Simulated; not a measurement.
Task: V (bcc (W type), Im-3m) is relaxed with the unnamed program at the r²SCAN level (PAW). What lattice parameters of the conventional cell result?

Result: a = 2.984 Å.

Measured, for comparison: a (Å) 3.021 [static lattice; 0 K; as given in Daniel Mejia-Rodriguez, S. B. Trickey, Physical review. B. (2018), arXiv:1807.09216] against 2.984. The calculation is for a static lattice.

The r²SCAN relaxation kept the symmetry of its start. The run is not spin-polarised.

Potentials: the earlier of the program's two PAW sets. The files were generated under PBE; for other functionals the program regenerates the frozen cores, and for LDA and PBEsol the local potential too.
